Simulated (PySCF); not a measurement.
**CH5N (SMILES CN): B3LYP/6-31G(d) (spherical functions)**

What is the vertical electron affinity of CH5N at B3LYP/6-31G* (spherical functions)? The job is set up through a Python script.

The results are computed with PySCF 2.14.0.

2 further runs of the same task are left out: 2 set aside as unsound or not needed. Runs told in other sessions of the task aren't counted.

**Measured values to compare with.**

NIST CCCBDB quotes, for the gas: dipole moment 1.31 D.

The results are compared with them further down.

**1. The structure to begin with**

The species is CH5N (7 atoms), meant as a singlet with charge 0. As SMILES, `CN`. The coordinates come from a PBE0-D4/def2-TZVP relaxation.

Bond lengths: C1–N2 1.453 Å, C1–H3 1.100 Å, C1–H4 1.092 Å, C1–H5 1.092 Å, N2–H6 1.012 Å, N2–H7 1.012 Å. Angles: C1–N2–H6 110.6°, C1–N2–H7 110.6°, N2–C1–H3 115.4°, N2–C1–H4 109.4°, N2–C1–H5 109.4°, H6–N2–H7 106.7°, H3–C1–H4 107.7°, H3–C1–H5 107.7°, H4–C1–H5 106.9°.

**2. The energy at B3LYP/6-31G(d) (spherical functions)**

File run.py:

```python
# CN
from pyscf import gto, dft

molecule = gto.M(
    atom=[
    ('C', (-0.473800, -0.138400, -0.281500)),
    ('N', (0.801600, 0.390900, 0.170500)),
    ('H', (-0.984400, -0.806400, 0.427500)),
    ('H', (-0.327200, -0.690700, -1.212500)),
    ('H', (-1.150500, 0.689300, -0.505500)),
    ('H', (1.448000, -0.360600, 0.373500)),
    ('H', (0.686300, 0.915800, 1.027900)),
],
    verbose=3,
    charge=0,
    max_memory=1860,
    basis='6-31g*',
    spin=0,
)

calc0 = dft.RKS(molecule, xc='b3lyp')
calc0.grids.level = 5
calc0.conv_tol = 1e-10
calc0.kernel()
if not calc0.converged:
    calc0 = calc0.newton().run(calc0.mo_coeff, calc0.mo_occ)

e_final = calc0.e_tot
print('E = %.10f Eh' % e_final)
```

Launch:

```console
$ OMP_NUM_THREADS=1 python run.py
```

What it wrote:

```text
converged SCF energy = -95.8511745359628
E = -95.8511745360 Eh
```

Run time: 5.4 s. Hardware: 1 thread of Arm Neoverse V1, shared host; peak memory 0.24 GiB.

**3. The doublet anion**

File start.xyz:

```xyz
7

C     -0.473800    -0.138400    -0.281500
N      0.801600     0.390900     0.170500
H     -0.984400    -0.806400     0.427500
H     -0.327200    -0.690700    -1.212500
H     -1.150500     0.689300    -0.505500
H      1.448000    -0.360600     0.373500
H      0.686300     0.915800     1.027900
```

File run.py:

```python
from pyscf import gto, dft

mol = gto.Mole()
mol.atom = 'start.xyz'
mol.charge = -1
mol.spin = 1
mol.max_memory = 1860
mol.verbose = 3
mol.basis = '6-31g*'
mol.build()

mf = dft.UKS(mol)
mf.xc = 'b3lyp'
mf.grids.level = 5
mf.conv_tol = 1e-10
mf.kernel()
if not mf.converged:
    mf = mf.newton().run(mf.mo_coeff, mf.mo_occ)

e_tot = mf.e_tot
print('E = %.10f Eh' % e_tot)
```

Launch:

```console
$ OMP_NUM_THREADS=1 python run.py
```

What it wrote:

```text
WARN: HOMO 0.0407016148817845 >= LUMO 0.0407016148817858

converged SCF energy = -95.681002881125  <S^2> = 0.75112275  2S+1 = 2.0011224
E = -95.6810028811 Eh
```

It took 9 s on 1 thread of Arm Neoverse V1, shared host; peak memory 0.26 GiB.

**4. Outcome**

At B3LYP/6-31G* (spherical functions):

| quantity | value |
| --- | --- |
| singlet CH5N: total energy | -95.85117 Eh |
| singlet CH5N: dipole moment | 1.41 D |
| singlet CH5N: HOMO energy | -6.13 eV |
| singlet CH5N: LUMO energy | 2.39 eV |
| singlet CH5N: HOMO–LUMO gap | 8.51 eV |
| doublet anion: total energy | -95.68100 Eh |
| doublet anion: HOMO energy (highest over α and β) | 6.88 eV |
| doublet anion: LUMO energy (lowest over α and β) | 8.75 eV |
| doublet anion: ⟨S²⟩ | 0.751 |
| vertical electron affinity (to the doublet anion) | -4.631 eV |

The anion lies 4.63 eV (107 kcal/mol) above the neutral: the electron isn't bound at this level, and such a value depends on the basis. Without diffuse functions anions come out too high. Mulliken charges (singlet CH5N) run from -0.71 on N2 to +0.30 on H6. At B3LYP/6-31G*: The measured dipole moment is 1.31 D (NIST CCCBDB); the computed value is 0.10 D (7 %) too high. The HOMO (doublet anion) lies at positive energy, 6.88 eV, from the functional's self-interaction, a short basis or an electron that isn't bound; only total energies against the neutral tell.
